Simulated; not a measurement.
# Enthalpy of formation of some carbides

Method: LDA (plane waves, PAW; the unnamed code). References are measured values at room or unstated temperature, uncorrected unless marked, so that the deviations hold thermal and zero-point effects besides the level's error. The table is a random draw of 6 from 7 solids with such references.

Values in eV/atom.

```tsv
solid	reference	LDA	deviation (eV/atom)
rock-salt TaC	-0.747	-0.689	+0.058
rock-salt TiC	-0.956	-0.946	+0.010
Al4C3 (R-3m, No. 166)	-0.319	-0.141	+0.178
hexagonal WC	-0.210	-0.254	-0.044
rock-salt HfC	-1.171	-1.018	+0.153
rock-salt ZrC	-1.019	-0.937	+0.082
```

Over these 6 solids the mean deviation is +0.073 eV/atom, the mean absolute deviation 0.087 eV/atom (median 0.070 eV/atom), and the worst case Al4C3 (R-3m, No. 166) at +0.178 eV/atom; the value is too high in 5 of 6 cases. Over all 7, from unrounded values, the mean deviation is +0.077 eV/atom and the mean absolute deviation 0.090 eV/atom (median 0.082 eV/atom).

Spin–orbit coupling is left out, also for the solids with elements from indium on (rock-salt TaC, hexagonal WC, rock-salt HfC); its size isn't shown.

Formation is from the elements' reference phases, gases as molecules.

Differences are worked out from the printed values.

The solid named is at each level's own relaxed cell; a reference phase can be a single point on another level's cell. The unnamed code's density-functional and Hartree–Fock values are scalar-relativistic unless marked +SOC, with PAW data made under PBE.

Run without spin polarisation: rock-salt TaC, Al4C3, hexagonal WC.

Not in this set, of the carbides with a reference value in our tables and a result at some level: 13 for a reference of another kind, counted apart; 4 for no value at LDA (not run, a failed fit, an unstable or unbound cell, or a value held back for tests); 1 for sources at odds; 1 for a run that ended without the magnetic order (LDA). These can be a level's best or worst cases. At least 3 more with a reference value are held back for tests. Solids without a released value at any level aren't counted. Sums of energies from LAMMPS, tight-binding programs and other DFT programs aren't taken. Layered and molecular crystals are counted apart.

References as tabulated in Wang et al. (2021), doi:10.1038/s41598-021-94550-5.
